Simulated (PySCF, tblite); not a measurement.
# C2H6O: changes of charge, electronic excitations, EPR parameters

Wanted: changes of charge, electronic excitations, EPR parameters for C2H6O (`CCO`).

Programs: tblite 0.8.0 and PySCF 2.14.0, with routines of our own; each step states its level. All values are computed. Atoms count from 0.

**What was measured.**

The OH-stretch overtones were measured at 298 K on vapour in nitrogen at 654 torr, by broadband cavity-enhanced absorption at 1 nm resolution. The fifth overtone (6←0) has two bands, centred at 512.49 and 516.80 nm, and the sixth (7←0) has two at 450.88 and 454.84 nm [3]. The pairs may reflect the trans and gauche conformers. Anharmonicity places these levels roughly 15 to 20 % below the same multiples of the harmonic OH frequency.

In the binding-energy spectrum from electron momentum spectroscopy, the first ionisation band of the gas lies at 10.7 eV and is assigned to the highest occupied orbitals of both conformers [4]. At a resolution of about 1.2 eV it is a value for the conformer mixture, and cannot test the small difference between the two forms.

The lower modes come from ices, so they include a matrix shift of either sign. For ethanol diluted in CO ice at 15 K, infrared transmission gives the CC stretch at 884.7 cm⁻¹, the CH₃ rock at 1084.8 cm⁻¹ and a CH₃ symmetric deformation peak at 1372.1 cm⁻¹ [1].

A band at 1030 cm⁻¹, seen by reflection–absorption infrared spectroscopy at 10 K, is assigned to ν₁₁ of CH₃CH₂¹⁸OH formed in an ice of C₂H₂, ¹⁸O₂ and H [2]. It should be compared only with a calculation for the ¹⁸O species.

Most doubtful is a second peak in CO ice, at 1396.2 cm⁻¹, also tabulated as CH₃ symmetric deformation [1]; CH₂ wagging falls in the same region and may contribute.

Sources

[1] "Infrared spectra of complex organic molecules in astronomically relevant ice matrices. I. Acetaldehyde, ethanol, and dimethyl ether" (2017, arXiv:1712.04796)
[2] "Formation of complex molecules in translucent clouds: Acetaldehyde, vinyl alcohol, ketene, and ethanol via nonenergetic processing of C2H2 ice" (2020, arXiv:2002.06971)
[3] "Absorption cross-sections for the 5th and 6th vibrational overtones in a series of short chained alcohols using incoherent broadband cavity enhanced-absorption spectroscopy (IBBCEAS)" (2024, arXiv:2411.12695)
[4] "Hyperconjugative Effect on the Electronic Wavefunctions of Ethanol" (2008, arXiv:0808.4072)

Compared below:

“Hyperconjugative Effect on the Electronic Wavefunctions of Ethanol”, 2008, arxiv:0808.4072 reports, for the gas of C2H6O: ionisation energy 10.7 eV (vertical).

How close the calculation comes is told below.

### 1 The starting structure

9 atoms, charge 0, multiplicity 1; geometry from: start built from the parent or by distance geometry.

### 2 Geometry optimisation with GFN2-xTB

The job: settings as JSON, then the geometry in Å.

```
{"job": {"kind": "relax", "xc": "GFN2-xTB", "basis": "xTB"}, "charge": 0, "multiplicity": 1}
C     -0.898400     0.278200     0.055600
C      0.411400    -0.357400    -0.237200
O      1.466500     0.538600     0.061800
H     -1.697800    -0.067900    -0.671000
H     -0.885300     1.390500    -0.065500
H     -1.236400     0.056100     1.088000
H      0.485000    -1.223500     0.485400
H      0.488600    -0.776500    -1.221200
H      1.893600     0.173900     0.880800
```

Launch:

```console
$ OMP_NUM_THREADS=1 python redox_run.py task.json out
```

One launch serves the whole session: the jobs run in the order shown.

The program printed:

```text
step      E/eV     max force
  0    -309.65840    2.827
  1    -309.82581    0.517
  2    -309.84415    0.416
  3    -309.87089    0.467
  4    -309.88729    0.482
  5    -309.90344    0.317
  6    -309.91075    0.228
  7    -309.91547    0.193
  8    -309.91903    0.193
  9    -309.92242    0.165
 10    -309.92569    0.169
 11    -309.92941    0.200
 12    -309.93443    0.259
 13    -309.94195    0.316
 14    -309.95219    0.362
 15    -309.96448    0.339
 16    -309.97558    0.323
 17    -309.98370    0.554
 18    -309.97985    0.988
 19    -309.99978    0.262
 20    -310.00830    0.231
 21    -310.02837    0.422
 22    -310.03233    0.240
 23    -310.04129    0.158
 24    -310.04471    0.107
 25    -310.04608    0.092
 26    -310.04683    0.084
 27    -310.04741    0.094
 28    -310.04783    0.051
 29    -310.04809    0.039
 30    -310.04833    0.039
 31    -310.04855    0.043
 32    -310.04896    0.054
 33    -310.04940    0.076
 34    -310.04995    0.096
 35    -310.05068    0.100
 36    -310.05171    0.090
 37    -310.05293    0.078
 38    -310.05403    0.083
 39    -310.05482    0.062
 40    -310.05524    0.062
 41    -310.05551    0.042
 42    -310.05564    0.023
 43    -310.05569    0.016
 44    -310.05571    0.013
 45    -310.05572    0.009
```

Along the way: (not every step is listed)

| step | energy from step 0 (eV) | largest force (eV/Å) |
| --- | --- | --- |
| 0 | 0.0000 | 2.8271 |
| 1 | -0.1674 | 0.5165 |
| 2 | -0.1858 | 0.4156 |
| 3 | -0.2125 | 0.4671 |
| 4 | -0.2289 | 0.4825 |
| 5 | -0.2450 | 0.3170 |
| 6 | -0.2524 | 0.2277 |
| 7 | -0.2571 | 0.1931 |
| 8 | -0.2606 | 0.1928 |
| 11 | -0.2710 | 0.2005 |
| 14 | -0.2938 | 0.3616 |
| 17 | -0.3253 | 0.5542 |
| 20 | -0.3499 | 0.2307 |
| 23 | -0.3829 | 0.1578 |
| 26 | -0.3884 | 0.0835 |
| 29 | -0.3897 | 0.0385 |
| 32 | -0.3906 | 0.0536 |
| 35 | -0.3923 | 0.0996 |
| 38 | -0.3956 | 0.0826 |
| 40 | -0.3968 | 0.0618 |
| 41 | -0.3971 | 0.0417 |
| 42 | -0.3972 | 0.0234 |
| 43 | -0.3973 | 0.0155 |
| 44 | -0.3973 | 0.0135 |
| 45 | -0.3973 | 0.0090 |

Distances of close pairs at the start and the end, largest changes first:

| bond | before (Å) | after (Å) | change (Å) |
| --- | --- | --- | --- |
| C0–H3 | 1.134 | 1.086 | -0.048 |
| C0–C1 | 1.485 | 1.525 | +0.040 |
| C0–H4 | 1.119 | 1.087 | -0.032 |
| C1–H6 | 1.130 | 1.101 | -0.030 |
| O2–H8 | 0.993 | 0.964 | -0.029 |
| C1–H7 | 1.072 | 1.093 | +0.020 |
| C0–H5 | 1.109 | 1.089 | -0.019 |
| C1–O2 | 1.416 | 1.409 | -0.008 |

The next job starts from the end point, and lists it.

### 3 Harmonic vibrations with GFN2-xTB

The job: settings as JSON, then the geometry in Å.

```
{"job": {"kind": "ir", "xc": "GFN2-xTB", "basis": "xTB"}, "charge": 0, "multiplicity": 1}
C     -0.867900     0.292228     0.080107
C      0.429815    -0.427969    -0.270684
O      1.576201     0.268161     0.159709
H     -1.714641    -0.252719    -0.327952
H     -0.863136     1.297760    -0.333894
H     -0.987015     0.360958     1.160780
H      0.417410    -1.442301     0.156515
H      0.534284    -0.512973    -1.354886
H      1.502106     0.428842     1.107184
```

The program printed:

```text
mode    cm-1     km/mol
  1     227.1      2.59
  2     339.2    141.64
  3     420.2     29.95
  4     831.9      8.12
  5     932.5      8.06
  6    1045.9     48.58
  7    1090.3     51.58
  8    1130.6     38.44
  9    1235.9     12.64
 10    1314.9     18.32
 11    1350.3     62.32
 12    1405.1      8.62
 13    1483.1      1.02
 14    1490.2      3.11
 15    1497.0      1.95
 16    2865.0     80.63
 17    2981.4     18.35
 18    3018.2     49.71
 19    3043.3     25.84
 20    3048.5     29.08
 21    3543.0      6.19
ZPE 205.121  H(298)-E 218.807  G(298)-E 138.442 kJ/mol  S 269.54 J/(mol K)
```

Which atoms move in the most intense modes:

| cm⁻¹ | km/mol | atoms |
| --- | --- | --- |
| 339 | 141.6 | H8 83 % |
| 420 | 29.9 | O2 35 %, C0 17 %, C1 16 % |
| 1046 | 48.6 | H8 27 %, H5 18 %, H7 14 %, C1 13 % |
| 1090 | 51.6 | C1 38 %, C0 19 %, H7 14 %, H4 11 % |
| 1131 | 38.4 | C1 37 %, O2 16 %, H6 12 % |
| 1350 | 62.3 | H7 40 %, C1 18 %, H8 17 %, H6 16 % |
| 2865 | 80.6 | H6 93 % |
| 3018 | 49.7 | H5 90 % |

### 4 Geometry optimisation at PBE0-D3(BJ)/def2-SVP

Settings changed since step 3:

```diff
@@ -1,2 +1,2 @@
-{"job": {"kind": "ir", "xc": "GFN2-xTB", "basis": "xTB"}, "charge": 0, "multiplicity": 1}
+{"job": {"xc": "PBE0", "basis": "def2-SVP", "d3": "d3bj", "grid": 1, "kind": "geom"}, "charge": 0, "multiplicity": 1}
 C     -0.867900     0.292228     0.080107
```

The program printed:

```text
step   0  E = -154.74503732  max force = 0.013843
step   1  E = -154.74580053  max force = 0.002350
step   2  E = -154.74581439  max force = 0.000124
optimisation converged
```

It took 3.9 s on 1 thread of Arm Neoverse V2, shared host.

Step by step:

| step | energy from step 0 (eV) | largest force component (eV/Å) |
| --- | --- | --- |
| 0 | 0.0000 | 0.7118 |
| 1 | -0.0208 | 0.1208 |
| 2 | -0.0211 | 0.0064 |

Distances of close pairs at the start and the end, largest changes first:

| bond | before (Å) | after (Å) | change (Å) |
| --- | --- | --- | --- |
| C0–H3 | 1.086 | 1.101 | +0.015 |
| C0–H5 | 1.089 | 1.103 | +0.014 |
| C0–H4 | 1.087 | 1.101 | +0.013 |
| C1–H7 | 1.093 | 1.102 | +0.009 |
| C1–H6 | 1.101 | 1.110 | +0.009 |
| C0–C1 | 1.525 | 1.517 | -0.009 |
| C1–O2 | 1.409 | 1.403 | -0.005 |
| O2–H8 | 0.964 | 0.963 | -0.001 |

The next job starts from the end point, and lists it.

| at the end point | value |
| --- | --- |
| point group (found at 0.08 Å tolerance) | C1 |
| rotational constants (GHz, main isotopes) | 34.585, 9.285, 8.207 |
| dipole moment (D) | 1.62 |

### 5 Harmonic vibrations (C2H6O): PBE0-D3(BJ)/def2-SVP

The job: settings as JSON, then the geometry in Å.

```
{"job": {"xc": "PBE0", "basis": "def2-SVP", "d3": "d3bj", "grid": 2, "kind": "hessian"}, "charge": 0, "multiplicity": 1}
C     -0.862688     0.292229     0.058744
C      0.442646    -0.410953    -0.259959
O      1.569544     0.287385     0.199924
H     -1.724112    -0.254235    -0.356356
H     -0.863628     1.311957    -0.355443
H     -1.015384     0.369669     1.148754
H      0.416029    -1.448002     0.133997
H      0.562425    -0.499670    -1.351736
H      1.497871     0.365510     1.156822
```

The program printed:

```text
coarse grid: 6984 points
cycle   1  E = -154.6481341448  dE =  1.375e-01  |g| = 5.935e-01  |ddm| = 2.700e+00
cycle   2  E = -154.5999767764  dE =  4.816e-02  |g| = 7.884e-01  |ddm| = 1.243e+00
cycle   3  E = -154.7172155620  dE = -1.172e-01  |g| = 5.675e-02  |ddm| = 7.683e-01
cycle   4  E = -154.7177965431  dE = -5.810e-04  |g| = 2.371e-02  |ddm| = 6.236e-02
cycle   5  E = -154.7179354207  dE = -1.389e-04  |g| = 3.580e-03  |ddm| = 2.295e-02
cycle   6  E = -154.7179382945  dE = -2.874e-06  |g| = 3.782e-04  |ddm| = 3.554e-03
final grid: 65856 points
cycle   7  E = -154.7458361093  dE = -1.408e-05  |g| = 7.327e-03  |ddm| = 1.711e-02
cycle   8  E = -154.7458278935  dE =  8.216e-06  |g| = 9.776e-03  |ddm| = 1.305e-02
cycle   9  E = -154.7458481069  dE = -2.021e-05  |g| = 6.348e-04  |ddm| = 7.364e-03
cycle  10  E = -154.7458481930  dE = -8.609e-08  |g| = 1.014e-04  |ddm| = 6.659e-04
cycle  11  E = -154.7458481950  dE = -2.069e-09  |g| = 1.196e-05  |ddm| = 9.297e-05
cycle  12  E = -154.7458481951  dE = -3.314e-11  |g| = 1.420e-06  |ddm| = 1.470e-05
converged SCF energy = -154.7458481951

mode    cm-1
  1     280.3
  2     316.9
  3     430.0
  4     805.0
  5     911.8
  6    1069.3
  7    1117.5
  8    1165.6
  9    1275.6
 10    1372.2
 11    1386.6
 12    1424.5
 13    1460.2
 14    1469.1
 15    1499.7
 16    2998.5
 17    3046.0
 18    3105.4
 19    3138.9
 20    3159.1
 21    3879.3
ZPE 211.209  H(298)-E 224.741  G(298)-E 144.748 kJ/mol  S 268.30 J/(mol K)
```

Wall time 43 s (1 thread of Arm Neoverse V2, shared host); peak memory 1.1 GiB.

Zero-point energy 211.21 kJ/mol (xTB gave 205.12).

### 6 Single point (C₂H₆O): wB97X-D3(BJ)/ma-def2-TZVP

Geometry: PBE0-D3(BJ)/def2-SVP.

Settings changed since step 5:

```diff
@@ -1,2 +1,2 @@
-{"job": {"xc": "PBE0", "basis": "def2-SVP", "d3": "d3bj", "grid": 2, "kind": "hessian"}, "charge": 0, "multiplicity": 1}
+{"job": {"kind": "sp", "xc": "wB97X", "basis": "ma-def2-TZVP", "d3": "d3bj", "grid": 2}, "charge": 0, "multiplicity": 1}
 C     -0.862688     0.292229     0.058744
```

The program printed:

```text
coarse grid: 6984 points
cycle   1  E = -155.1058438933  dE =  2.155e-01  |g| = 5.765e-01  |ddm| = 1.837e+00
cycle   2  E = -155.1073764639  dE = -1.533e-03  |g| = 6.139e-01  |ddm| = 9.018e-01
cycle   3  E = -155.1679085397  dE = -6.053e-02  |g| = 3.681e-02  |ddm| = 4.189e-01
cycle   4  E = -155.1681807878  dE = -2.722e-04  |g| = 1.215e-02  |ddm| = 3.349e-02
cycle   5  E = -155.1682166167  dE = -3.583e-05  |g| = 3.829e-03  |ddm| = 1.298e-02
cycle   6  E = -155.1682202245  dE = -3.608e-06  |g| = 5.075e-04  |ddm| = 4.110e-03
final grid: 65856 points
cycle   7  E = -155.1639882503  dE = -3.325e-05  |g| = 3.944e-03  |ddm| = 2.107e-02
cycle   8  E = -155.1639885863  dE = -3.360e-07  |g| = 3.824e-03  |ddm| = 4.213e-03
cycle   9  E = -155.1639909787  dE = -2.392e-06  |g| = 3.383e-04  |ddm| = 2.078e-03
cycle  10  E = -155.1639909995  dE = -2.082e-08  |g| = 1.542e-04  |ddm| = 3.680e-04
cycle  11  E = -155.1639910053  dE = -5.752e-09  |g| = 1.989e-05  |ddm| = 1.445e-04
converged SCF energy = -155.1639910053
```

Run time: 3.2 s. Hardware: 1 thread of Arm Neoverse V2, shared host; peak memory 0.55 GiB.

### 7 Single point (C₂H₆O+ (doublet)): wB97X-D3(BJ)/ma-def2-TZVP

Geometry: PBE0-D3(BJ)/def2-SVP, that of another charge or spin state.

Settings changed since step 6:

```diff
@@ -1,2 +1,2 @@
-{"job": {"kind": "sp", "xc": "wB97X", "basis": "ma-def2-TZVP", "d3": "d3bj", "grid": 2}, "charge": 0, "multiplicity": 1}
+{"job": {"kind": "sp", "xc": "wB97X", "basis": "ma-def2-TZVP", "d3": "d3bj", "grid": 2}, "charge": 1, "multiplicity": 2}
 C     -0.862688     0.292229     0.058744
```

The program printed:

```text
final grid: 65856 points
cycle   1  E = -154.6997147976  dE = -5.430e-03  |g| = 4.673e-01  |ddm| = 4.693e-01
cycle   2  E = -154.6736482833  dE =  2.607e-02  |g| = 5.310e-01  |ddm| = 4.261e-01
cycle   3  E = -154.7701106458  dE = -9.646e-02  |g| = 3.577e-02  |ddm| = 2.554e-01
cycle   4  E = -154.7708130617  dE = -7.024e-04  |g| = 1.424e-02  |ddm| = 2.691e-02
cycle   5  E = -154.7710030361  dE = -1.900e-04  |g| = 6.356e-03  |ddm| = 1.502e-02
cycle   6  E = -154.7710954371  dE = -9.240e-05  |g| = 3.174e-03  |ddm| = 1.272e-02
cycle   7  E = -154.7711332829  dE = -3.785e-05  |g| = 1.304e-03  |ddm| = 9.686e-03
cycle   8  E = -154.7711425695  dE = -9.287e-06  |g| = 5.834e-04  |ddm| = 5.107e-03
cycle   9  E = -154.7711449093  dE = -2.340e-06  |g| = 4.223e-04  |ddm| = 2.175e-03
cycle  10  E = -154.7711462135  dE = -1.304e-06  |g| = 2.831e-04  |ddm| = 1.685e-03
cycle  11  E = -154.7711470809  dE = -8.674e-07  |g| = 1.701e-04  |ddm| = 1.752e-03
cycle  12  E = -154.7711473746  dE = -2.937e-07  |g| = 1.178e-04  |ddm| = 1.394e-03
cycle  13  E = -154.7711474257  dE = -5.101e-08  |g| = 4.412e-05  |ddm| = 5.557e-04
cycle  14  E = -154.7711474294  dE = -3.786e-09  |g| = 1.943e-05  |ddm| = 1.127e-04
converged SCF energy = -154.7711474294
```

Wall time 9.1 s (1 thread of Arm Neoverse V2, shared host); peak memory 0.57 GiB.

### 8 Relaxing the molecule with GFN2-xTB

This step treats C2H6O+ (doublet), labelled `CC[OH+]` (the label fixes atoms and charge, not where charge and spin sit).

The job: settings as JSON, then the geometry in Å.

```
{"job": {"kind": "relax", "xc": "GFN2-xTB", "basis": "xTB"}, "charge": 1, "multiplicity": 2}
C     -0.846400     0.286100     0.053500
C      0.431900    -0.402300    -0.283000
O      1.587000     0.279800     0.203100
H     -1.726600    -0.239600    -0.377000
H     -0.866900     1.308100    -0.344100
H     -1.026400     0.367900     1.140000
H      0.416500    -1.442200     0.123000
H      0.573900    -0.490700    -1.346700
H      1.506900     0.358700     1.155600
```

The program printed:

```text
step      E/eV     max force
  0    -295.19247    2.548
  1    -295.34780    1.141
  2    -295.39058    0.782
  3    -295.43055    0.669
  4    -295.46746    0.550
  5    -295.48047    0.429
  6    -295.49875    0.614
  7    -295.52145    0.739
  8    -295.55228    0.663
  9    -295.56991    0.499
 10    -295.58037    0.487
 11    -295.58839    0.368
 12    -295.59311    0.266
 13    -295.59910    0.199
 14    -295.60128    0.151
 15    -295.60398    0.125
 16    -295.60521    0.108
 17    -295.60637    0.092
 18    -295.60723    0.127
 19    -295.60782    0.084
 20    -295.60815    0.044
 21    -295.60833    0.044
 22    -295.60854    0.040
 23    -295.60873    0.048
 24    -295.60887    0.034
 25    -295.60899    0.035
 26    -295.60909    0.036
 27    -295.60917    0.031
 28    -295.60922    0.017
 29    -295.60923    0.010
 30    -295.60925    0.014
 31    -295.60927    0.022
 32    -295.60930    0.028
 33    -295.60934    0.023
 34    -295.60939    0.021
 35    -295.60943    0.023
 36    -295.60949    0.028
 37    -295.60955    0.030
 38    -295.60961    0.024
 39    -295.60965    0.023
 40    -295.60971    0.025
 41    -295.60980    0.037
 42    -295.60995    0.044
 43    -295.61013    0.052
 44    -295.61030    0.055
 45    -295.61047    0.046
 46    -295.61067    0.062
 47    -295.61086    0.056
 48    -295.61098    0.025
 49    -295.61103    0.020
 50    -295.61106    0.020
 51    -295.61109    0.030
 52    -295.61113    0.023
 53    -295.61115    0.009
```

Relaxation path: (not every step is listed)

| step | energy from step 0 (eV) | largest force (eV/Å) |
| --- | --- | --- |
| 0 | 0.0000 | 2.5482 |
| 1 | -0.1553 | 1.1410 |
| 2 | -0.1981 | 0.7816 |
| 3 | -0.2381 | 0.6687 |
| 4 | -0.2750 | 0.5502 |
| 5 | -0.2880 | 0.4287 |
| 6 | -0.3063 | 0.6136 |
| 7 | -0.3290 | 0.7388 |
| 8 | -0.3598 | 0.6635 |
| 12 | -0.4006 | 0.2661 |
| 16 | -0.4127 | 0.1079 |
| 20 | -0.4157 | 0.0439 |
| 24 | -0.4164 | 0.0342 |
| 28 | -0.4167 | 0.0171 |
| 32 | -0.4168 | 0.0276 |
| 36 | -0.4170 | 0.0279 |
| 40 | -0.4172 | 0.0245 |
| 44 | -0.4178 | 0.0553 |
| 48 | -0.4185 | 0.0247 |
| 49 | -0.4186 | 0.0199 |
| 50 | -0.4186 | 0.0203 |
| 51 | -0.4186 | 0.0296 |
| 52 | -0.4187 | 0.0233 |
| 53 | -0.4187 | 0.0087 |

Close pairs (by a distance rule), those that changed most:

| bond | before (Å) | after (Å) | change (Å) |
| --- | --- | --- | --- |
| C1–O2 | 1.427 | 1.347 | -0.080 |
| C1–H7 | 1.077 | 1.126 | +0.050 |
| C0–H3 | 1.112 | 1.087 | -0.025 |
| O2–H8 | 0.959 | 0.975 | +0.016 |
| C1–H6 | 1.116 | 1.126 | +0.010 |
| C0–H5 | 1.104 | 1.098 | -0.006 |
| C0–C1 | 1.490 | 1.486 | -0.004 |
| C0–H4 | 1.097 | 1.098 | +0.001 |

The next job starts from the end point, and lists it.

### 9 Vibrational analysis with GFN2-xTB

The job: settings as JSON, then the geometry in Å.

```
{"job": {"kind": "ir", "xc": "GFN2-xTB", "basis": "xTB"}, "charge": 1, "multiplicity": 2}
C     -0.852556     0.275817     0.080486
C      0.425914    -0.421925    -0.215279
O      1.574328     0.000837     0.348216
H     -1.684776    -0.181676    -0.448893
H     -0.808359     1.340412    -0.185746
H     -1.077349     0.277066     1.155490
H      0.353150    -1.530085    -0.028492
H      0.612282    -0.506075    -1.323000
H      1.507193     0.771506     0.941607
```

The program printed:

```text
mode    cm-1     km/mol
  1     116.3      5.22
  2     407.3    285.49
  3     432.9      6.08
  4     643.8     41.89
  5     951.4     14.63
  6     951.8     18.11
  7     999.6     11.94
  8    1025.0    112.04
  9    1129.3    282.37
 10    1188.5     58.71
 11    1235.5    115.29
 12    1289.6     85.61
 13    1317.3     26.84
 14    1339.5    166.86
 15    1412.2     25.83
 16    2524.1     99.95
 17    2650.5     49.46
 18    2900.5     35.01
 19    2939.2     81.96
 20    3064.9     13.35
 21    3355.4    127.73
ZPE 190.654  H(298)-E 204.966  G(298)-E 121.562 kJ/mol  S 279.74 J/(mol K)
```

Which atoms move in the most intense modes:

| cm⁻¹ | km/mol | atoms |
| --- | --- | --- |
| 407 | 285.5 | H8 76 %, O2 11 % |
| 1025 | 112.0 | H8 35 %, C0 19 %, C1 16 %, O2 13 % |
| 1129 | 282.4 | H6 29 %, H7 29 %, C0 13 % |
| 1236 | 115.3 | H6 41 %, H7 41 %, H8 11 % |
| 1290 | 85.6 | C1 57 %, O2 18 % |
| 1340 | 166.9 | H4 39 %, H5 39 %, C0 11 % |
| 2524 | 100.0 | H7 48 %, H6 45 % |
| 3355 | 127.7 | H8 94 % |

### 10 Optimising the geometry at PBE0-D3(BJ)/def2-SVP

This step treats C₂H₆O+ (doublet), labelled `CC[OH+]` (the label fixes atoms and charge, not where charge and spin sit).

Settings changed since step 9:

```diff
@@ -1,2 +1,2 @@
-{"job": {"kind": "ir", "xc": "GFN2-xTB", "basis": "xTB"}, "charge": 1, "multiplicity": 2}
+{"job": {"xc": "PBE0", "basis": "def2-SVP", "d3": "d3bj", "grid": 1, "kind": "geom"}, "charge": 1, "multiplicity": 2}
 C     -0.852556     0.275817     0.080486
```

The program printed:

```text
step   0  E = -154.37615249  max force = 0.019168
step   1  E = -154.37864852  max force = 0.006410
step   2  E = -154.37875625  max force = 0.000765
step   3  E = -154.37874784  max force = 0.000765
step   4  E = -154.37876102  max force = 0.000392
optimisation converged
```

It took 10 s on 1 thread of Arm Neoverse V2, shared host.

The steps of the relaxation:

| step | energy from step 0 (eV) | largest force component (eV/Å) |
| --- | --- | --- |
| 0 | 0.0000 | 0.9857 |
| 1 | -0.0679 | 0.3296 |
| 2 | -0.0709 | 0.0393 |
| 3 | -0.0706 | 0.0393 |
| 4 | -0.0710 | 0.0202 |

Distances of close pairs at the start and the end, largest changes first:

| bond | before (Å) | after (Å) | change (Å) |
| --- | --- | --- | --- |
| C1–H7 | 1.126 | 1.147 | +0.021 |
| C1–H6 | 1.126 | 1.147 | +0.020 |
| C0–H3 | 1.087 | 1.098 | +0.011 |
| C1–O2 | 1.347 | 1.338 | -0.009 |
| O2–H8 | 0.975 | 0.983 | +0.008 |
| C0–H5 | 1.098 | 1.105 | +0.007 |
| C0–H4 | 1.098 | 1.105 | +0.006 |
| C0–C1 | 1.486 | 1.482 | -0.004 |

The next job starts from the end point, and lists it.

| at the end point | value |
| --- | --- |
| point group (found at 0.08 Å tolerance) | Cs |
| rotational constants (GHz, main isotopes) | 37.776, 9.287, 8.143 |
| ⟨S²⟩ | 0.755 |

[end of part 1 of 2]
